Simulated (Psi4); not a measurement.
# A workflow on CH3F (fluoromethane)

Wanted: a geometry optimisation (BP86/def2-SVP), then the harmonic vibrations of CH3F (fluoromethane). 

The calculation is run with Psi4 1.11.

**The experiment to reproduce.**

NIST CCCBDB quotes, for the gas: dipole moment 1.85 D.

The results are compared with them further down.

## Step 1: The structure to begin with

The species is CH3F (5 atoms), meant as a singlet with charge 0. As SMILES, `CF`. The coordinates come from a PBE0-D4/def2-TZVP relaxation. The run starts from this shape.

Bond lengths: C1–F2 1.376 Å, C1–H3 1.092 Å, C1–H4 1.092 Å, C1–H5 1.092 Å. Angles: F2–C1–H3 109.1°, F2–C1–H4 109.1°, F2–C1–H5 109.1°, H3–C1–H4 109.9°, H3–C1–H5 109.9°, H4–C1–H5 109.9°.

## Step 2: A geometry optimisation at BP86/def2-SVP (density fitting) (run 1)

File ch3f.inp:

```
memory 1.6 GB

molecule molecule1 {
  0 1
  C     -0.050700     0.032900     0.007800
  F      1.094100    -0.710500    -0.168600
  H     -0.918700    -0.626900    -0.058000
  H     -0.104800     0.796000    -0.772000
  H     -0.019800     0.508500     0.990700
}

set {
  basis        def2-SVP
  geom_maxiter 60
}

optimize('bp86')
```

Run with:

```
psi4 ch3f.inp ch3f.out -n 1
```

ch3f.out:

```text
Psi4 1.11 release

gradient() will perform analytic gradient computation.

   => Loading Basis Set <=

    Name: DEF2-SVP
    Role: ORBITAL
    Keyword: BASIS

         ---------------------------------------------------------
                                   SCF
                              RKS Reference
                        1 Threads,   1525 MiB Core
         ---------------------------------------------------------

  ==> Geometry <==

    Molecular point group: c1
    Full point group: C1

    Geometry (in Angstrom), charge = 0, multiplicity = 1:

       Center              X                  Y                   Z               Mass
    ------------   -----------------  -----------------  -----------------  -----------------
         C           -0.612876164948     0.397978703491     0.094437582678    12.000000000000
         F            0.531923835052    -0.345421296509    -0.081962417322    18.998403162730
         H           -1.480876164948    -0.261821296509     0.028637582678     1.007825032230
         H           -0.666976164948     1.161078703491    -0.685362417322     1.007825032230
         H           -0.581976164948     0.873578703491     1.077337582678     1.007825032230

  Running in c1 symmetry.

  Rotational constants: A =      5.23213  B =      0.86385  C =      0.86384 [cm^-1]
  Rotational constants: A = 156855.16735  B =  25897.45528  C =  25897.36324 [MHz]
  Nuclear repulsion =   37.451250055602642

  Charge       = 0
  Multiplicity = 1
  Electrons    = 18
  Nalpha       = 9
  Nbeta        = 9

  ==> Algorithm <==

  SCF Algorithm Type is DF.
  DIIS enabled.
  MOM disabled.
  Fractional occupation disabled.
  Guess Type is SAD.
  Energy threshold   = 1.00e-08
  Density threshold  = 1.00e-08
  Integral threshold = 1.00e-12

  ==> Primary Basis <==

  Basis Set: DEF2-SVP
    Blend: DEF2-SVP
    Number of shells: 21
    Number of basis functions: 43
    Number of Cartesian functions: 45
    Spherical Harmonics?: true
    Max angular momentum: 2

  ==> DFT Potential <==

   => LibXC <=

    Version 7.1.2

   => Composite Functional: BP86 <=

    BP86 GGA Exchange-Correlation Functional

    Deriv               =              1
    GGA                 =           TRUE
    Meta                =          FALSE

    Exchange Hybrid     =          FALSE
    MP2 Hybrid          =          FALSE

   => Exchange Functionals <=

    1.0000     XC_GGA_X_B88

   => Correlation Functionals <=

    1.0000     XC_GGA_C_P86

   => LibXC Density Thresholds  <==

    XC_GGA_C_P86:  1.00E-15
    XC_GGA_X_B88:  1.00E-15

   => Molecular Quadrature <=

    Radial Scheme          =       TREUTLER
    Pruning Scheme         =           NONE
    Nuclear Scheme         =       TREUTLER

    Blocking Scheme        =         OCTREE
    BS radius alpha        =              1
    Pruning alpha          =              1
    Radial Points          =             75
    Spherical Points       =            302
    Total Points           =         109292
    Total Blocks           =            883
    Max Points             =            256
    Max Functions          =             43
    Weights Tolerance      =       1.00E-15

   => Loading Basis Set <=

    Name: (DEF2-SVP AUX)
    Role: JKFIT
    Keyword: DF_BASIS_SCF

  ==> Integral Setup <==

  DFHelper Memory: AOs need 0.004 GiB; user supplied 0.988 GiB.
  SCF_SUBTYPE=INCORE selected. In-core MEM_DF algorithm will be used.
  Using in-core AOs.

  ==> MemDFJK: Density-Fitted J/K Matrices <==

    J tasked:                   Yes
    K tasked:                    No
    wK tasked:                   No
    Memory [MiB]:              1011
    Algorithm:                 Core
    Schwarz Cutoff:           1E-12
    Mask sparsity (%):       0.0000
    Fitting Condition:        1E-10

   => Auxiliary Basis Set <=

  Basis Set: (DEF2-SVP AUX)
    Blend: DEF2-UNIVERSAL-JKFIT
    Number of shells: 68
    Number of basis functions: 206
    Number of Cartesian functions: 242
    Spherical Harmonics?: true
    Max angular momentum: 4

  Cached 100.0% of DFT collocation blocks in 0.130 [GiB].

  Minimum eigenvalue in the overlap matrix is 1.4477805753E-02.
  Reciprocal condition number of the overlap matrix is 3.0812357310E-03.
    Using symmetric orthogonalization.

  ==> Pre-Iterations <==

  SCF Guess: Superposition of Atomic Densities via on-the-fly atomic UHF (no occupation information).

   -------------------------
    Irrep   Nso     Nmo
   -------------------------
     A         43      43
   -------------------------
    Total      43      43
   -------------------------

  ==> Iterations <==

                           Total Energy        Delta E     RMS |[F,P]|

   @DF-RKS iter SAD:  -139.28994036649942   -1.39290e+02   0.00000e+00
   @DF-RKS iter   1:  -139.49252624262172   -2.02586e-01   1.17278e-02 DIIS/ADIIS
   @DF-RKS iter   2:  -139.42371951867483    6.88067e-02   1.39907e-02 DIIS/ADIIS
   @DF-RKS iter   3:  -139.62475379531850   -2.01034e-01   1.02728e-03 DIIS/ADIIS
   @DF-RKS iter   4:  -139.62517748577511   -4.23690e-04   6.33797e-04 DIIS/ADIIS
   @DF-RKS iter   5:  -139.62540720354070   -2.29718e-04   1.33353e-04 DIIS/ADIIS
   @DF-RKS iter   6:  -139.62541943756537   -1.22340e-05   7.60995e-06 DIIS
   @DF-RKS iter   7:  -139.62541948126923   -4.37039e-08   8.15486e-07 DIIS
   @DF-RKS iter   8:  -139.62541948182999   -5.60760e-10   2.99847e-08 DIIS
   @DF-RKS iter   9:  -139.62541948183093   -9.37916e-13   3.16910e-09 DIIS
  Energy and wave function converged.

  ==> Post-Iterations <==

   Electrons on quadrature grid:
      Ntotal   =   18.0000056170 ; deviation = 5.617e-06

    Orbital Energies [Eh]
    ---------------------

[... 21 lines left out ...]
  @DF-RKS Final Energy:  -139.62541948183093
[... 4 lines left out ...]
    One-Electron Energy =                -266.4864551337357739
[... 1 line left out ...]
    DFT Exchange-Correlation Energy =     -16.9919499918819561
[... 1 line left out ...]
    VV10 Nonlocal Energy =                  0.0000000000000000
[... 15 lines left out ...]
 Dipole X            :          2.5184919           -3.0609235           -0.5424316
[... 1 line left out ...]
 Dipole Z            :         -0.3880464            0.4716312            0.0835848
[... 121 lines left out ...]
	                                 ==> Convergence Check <==
[... 6 lines left out ...]
	   Step    Total Energy     Delta E     Max Force     RMS Force      Max Disp      RMS Disp   ~
[... 82 lines left out ...]
    Weights Tolerance      =       1.00E-15
[... 41 lines left out ...]
   @DF-RKS iter   0:  -139.60547359834916   -1.39605e+02   1.02817e-03
[... 1 line left out ...]
   @DF-RKS iter   2:  -139.62592693985934    2.30467e-04   7.00467e-04 DIIS/ADIIS
[... 1 line left out ...]
   @DF-RKS iter   4:  -139.62632185904141   -3.59567e-06   2.09083e-05 DIIS
[... 1 line left out ...]
   @DF-RKS iter   6:  -139.62632221227267   -5.09559e-09   1.17732e-07 DIIS
[... 1 line left out ...]
   @DF-RKS iter   8:  -139.62632221228387   -1.70530e-13   1.23195e-09 DIIS
[... 7 lines left out ...]
    Final Occupation by Irrep:
[... 9 lines left out ...]
    Nuclear Repulsion Energy =             37.0549632109824145
[... 1 line left out ...]
    Two-Electron Energy =                 106.0029260826002400
[... 1 line left out ...]
    Empirical Dispersion Energy =           0.0000000000000000
[... 1 line left out ...]
    Total Energy =                       -139.6263222122838670
[... 15 lines left out ...]
 Dipole Y            :         -1.6649568            2.0192492            0.3542924
[... 43 lines left out ...]
    Weights Tolerance      =       1.00E-15
[... 49 lines left out ...]
	Measures of convergence in internal coordinates in au.
[... 6 lines left out ...]
	  Convergence Criteria     1.00e-06 *    3.00e-04 *             o    1.20e-03 *             o
[... 89 lines left out ...]
                           Total Energy        Delta E     RMS |[F,P]|
[... 2 lines left out ...]
   @DF-RKS iter   1:  -139.62634945819647    3.00941e-04   6.03023e-05 DIIS
[... 1 line left out ...]
   @DF-RKS iter   3:  -139.62635196075573   -7.73599e-06   5.12061e-06 DIIS
[... 1 line left out ...]
   @DF-RKS iter   5:  -139.62635198467063   -5.35906e-09   1.79161e-07 DIIS
[... 1 line left out ...]
  Energy and wave function converged.
[... 12 lines left out ...]
  @DF-RKS Final Energy:  -139.62635198469974
[... 4 lines left out ...]
    One-Electron Energy =                -265.7263467634675180
[... 1 line left out ...]
    DFT Exchange-Correlation Energy =     -16.9653291699921560
[... 1 line left out ...]
    VV10 Nonlocal Energy =                  0.0000000000000000
[... 15 lines left out ...]
 Dipole X            :          2.5744166           -3.1179029           -0.5434863
[... 1 line left out ...]
 Dipole Z            :         -0.3967273            0.4804771            0.0837498
[... 90 lines left out ...]
	                                 ==> Convergence Check <==
[... 6 lines left out ...]
	   Step    Total Energy     Delta E     Max Force     RMS Force      Max Disp      RMS Disp
[... 71 lines left out ...]
    Weights Tolerance      =       1.00E-15
[... 21 lines left out ...]
   @DF-RKS iter   0:  -139.62811694869654   -1.39628e+02   1.73686e-04
[... 1 line left out ...]
   @DF-RKS iter   2:  -139.62635331005239    8.39914e-06   1.49912e-04 DIIS/ADIIS
[... 1 line left out ...]
   @DF-RKS iter   4:  -139.62636696657364   -1.08703e-07   4.22833e-06 DIIS
[... 1 line left out ...]
   @DF-RKS iter   6:  -139.62636698282512   -1.02744e-10   1.39698e-08 DIIS
[... 1 line left out ...]
  Energy and wave function converged.
[... 24 lines left out ...]
    Final Occupation by Irrep:
              A
    DOCC [     9 ]
    NA   [     9 ]
    NB   [     9 ]

  @DF-RKS Final Energy:  -139.62636698282526

   => Energetics <=

    Nuclear Repulsion Energy =             37.1025932036974950
    One-Electron Energy =                -265.7969707734306439
    Two-Electron Energy =                 106.0341194046199860
    DFT Exchange-Correlation Energy =     -16.9661088177121044
    Empirical Dispersion Energy =           0.0000000000000000
    VV10 Nonlocal Energy =                  0.0000000000000000
    Total Energy =                       -139.6263669828252603

Computation Completed

Properties will be evaluated at   0.000000,   0.000000,   0.000000 [a0]

Properties computed using the SCF density matrix

 Multipole Moments:

 ------------------------------------------------------------------------------------
     Multipole            Electronic (a.u.)      Nuclear  (a.u.)        Total (a.u.)
 ------------------------------------------------------------------------------------

 L = 1.  Multiply by 2.5417464519 to convert [e a0] to [Debye]
 Dipole X            :          2.5862965           -3.1256907           -0.5393942
 Dipole Y            :         -1.6794929            2.0297693            0.3502764
 Dipole Z            :         -0.3985562            0.4816822            0.0831259
 Magnitude           :                                                    0.6484979

 ------------------------------------------------------------------------------------

	total time  =          1 seconds =       0.02 minutes

         ------------------------------------------------------------
                                   SCF GRAD
         ------------------------------------------------------------

  ==> Geometry <==

    Molecular point group: c1
    Full point group: C1

    Geometry (in Angstrom), charge = 0, multiplicity = 1:

       Center              X                  Y                   Z               Mass
    ------------   -----------------  -----------------  -----------------  -----------------
         C           -0.612885831484     0.397998071545     0.094448930163    12.000000000000
         F            0.535408837750    -0.347685599918    -0.082509146708    18.998403162730
         H           -1.509728560077    -0.258068248276     0.030673279758     1.007825032230
         H           -0.685833310565     1.182169328939    -0.692041430378     1.007825032230
         H           -0.599846943939     0.891188561959     1.092152123958     1.007825032230

  Nuclear repulsion =   37.102593203697495

   => Molecular Quadrature <=

    Radial Scheme          =       TREUTLER
    Pruning Scheme         =           NONE
    Nuclear Scheme         =       TREUTLER

    Blocking Scheme        =         OCTREE
    BS radius alpha        =              1
    Pruning alpha          =              1
    Radial Points          =             75
    Spherical Points       =            302
    Total Points           =         109303
    Total Blocks           =            863
    Max Points             =            256
    Max Functions          =             43
    Weights Tolerance      =       1.00E-15

  -Total Gradient:
     Atom            X                  Y                   Z
    ------   -----------------  -----------------  -----------------
       1       -0.000149729314     0.000098904338     0.000023608519
       2        0.000153543163    -0.000101300037    -0.000024371624
       3        0.000006980234     0.000019899613     0.000002298698
       4       -0.000009024040    -0.000009441307     0.000018164500
       5       -0.000010242816    -0.000002639414    -0.000016851336

	total time  =          0 seconds =       0.00 minutes

    			-----------------------------------------

    			 OPTKING 3.0: for geometry optimizations

    			        with contributions from

    			-----------------------------------------

	                            ===> Fragment 1 <==

	 Z (Atomic Numbers)          Masses                          Geom
	       6.000000            12.000000         -1.15818637  0.75210735  0.17848261
	       9.000000            18.998403          1.01177607 -0.65703056 -0.15591969
	       1.000000             1.007825         -2.85297350 -0.48767831  0.05796410
	       1.000000             1.007825         -1.29603712  2.23397627 -1.30776877
	       1.000000             1.007825         -1.13354644  1.68410231  2.06386840

	 - Coordinate -           - BOHR/RAD -       - ANG/DEG -
	 R(1,2)           =         2.608876           1.380557
	 R(1,3)           =         2.103306           1.113022
	 R(1,4)           =         2.103303           1.113020
[... 18 lines of this table left out ...]
	 O(5,1,3,4)       =        -0.984810         -56.425441

	        --- Internal Coordinate Step in ANG or DEG, aJ/ANG or AJ/DEG ---
	-------------------------------------------------------------------------------
	           Coordinate      Previous         Force          Change          New
	           ----------      --------        ------          ------        ------
	               R(1,2)       1.38056       -0.00155       -0.00024       1.38031
	               R(1,3)       1.11302        0.00015        0.00003       1.11305
	               R(1,4)       1.11302        0.00016        0.00003       1.11305
[... 18 lines of this table left out ...]
	           O(5,1,3,4)     -56.42544        0.00000       -0.00753     -56.43298
	-------------------------------------------------------------------------------

	                                 ==> Convergence Check <==

	Measures of convergence in internal coordinates in au.

	Criteria marked as inactive (o), active & met (*), and active & unmet ( ).

	----------------------------------------------------------------------------------------------
	   Step    Total Energy     Delta E     Max Force     RMS Force      Max Disp      RMS Disp
	----------------------------------------------------------------------------------------------
	  Convergence Criteria     1.00e-06 *    3.00e-04 *             o    1.20e-03 *             o
	----------------------------------------------------------------------------------------------
	     4    -139.62636698   -1.50e-05      1.88e-04 *    4.06e-05 o    4.60e-04 *    1.19e-04 o  ~
	----------------------------------------------------------------------------------------------

Next Geometry in Ang
	Fragment 1 (Ang)

	    C  -0.6128131821   0.3979497705   0.0944367784
	    F   0.5352808789  -0.3476002758  -0.0824882832
	    H  -1.5097168621  -0.2580877120   0.0306719538
	    H  -0.6858112610   1.1821639467  -0.6920532640
	    H  -0.5998253821   0.8911763849   1.0921565718

    Final optimized geometry and variables:
    Molecular point group: c1
    Full point group: C1

    Geometry (in Angstrom), charge = 0, multiplicity = 1:

    C           -0.612885831484     0.397998071545     0.094448930163
    F            0.535408837750    -0.347685599918    -0.082509146708
    H           -1.509728560077    -0.258068248276     0.030673279758
    H           -0.685833310565     1.182169328939    -0.692041430378
    H           -0.599846943939     0.891188561959     1.092152123958

    Psi4 run time: 0:00:06.87

[set-up sections that repeat, and orbital energies of the middle runs, are left out above]
```

On the terminal:

```text
Optimizer: Optimization complete!
```

It took 8.1 s on 1 thread of Intel Xeon 6975P-C (Granite Rapids), shared host; peak memory 0.37 GiB.

The path in brief:

```tsv
step	energy from the first frame kept (eV)	largest force (eV/Å)
0	0.0000	0.6912
1	-0.0246	0.2577
2	-0.0254	0.1541
3	-0.0258	0.0095
```

After the run. Bond lengths: C1–F2 1.381 Å, C1–H3 1.113 Å, C1–H4 1.113 Å, C1–H5 1.113 Å. Angles: F2–C1–H3 110.2°, F2–C1–H4 110.2°, F2–C1–H5 110.2°, H3–C1–H4 108.8°, H3–C1–H5 108.8°, H4–C1–H5 108.8°.

[end of part 1 of 2]
